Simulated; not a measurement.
A calculation on tetradymite Bi2Te3 returned lattice constant a 4.338 Å, lattice parameter c 30.572 Å.

For reference: lattice constant a 4.386 Å (measured, temperature not stated, no zero-point or thermal correction; as tabulated in Luo et al. (2012), arXiv:1308.1523); lattice parameter c 30.497 Å (measured, temperature not stated, no zero-point or thermal correction; as tabulated in Luo et al. (2012), arXiv:1308.1523).

Which level of theory produced these numbers?
A) PBE0-D4
B) PBE0
C) PBE+SOC
D) HSE06

A, PBE0-D4

The others give: HSE06 4.391 Å, 32.429 Å; PBE+SOC 4.477 Å, 31.030 Å; PBE0 4.390 Å, 32.544 Å.

Unless a cell is named, each level is at its own relaxed cell (HSE06 36.10, PBE+SOC 35.91, PBE0 36.20, PBE0-D4 33.22 Å³/atom).

Caveats: for a layered or molecular solid the relaxed cell lies over 5 % above the published volume, where the minimum can be shallow (HSE06, PBE+SOC, PBE0); the cell comes from a level without a dispersion term, which matters for the spacing of layers, chains or molecules (HSE06, PBE+SOC, PBE0). The program's density-functional and Hartree–Fock values are scalar-relativistic unless marked +SOC, with PAW data made under PBE.
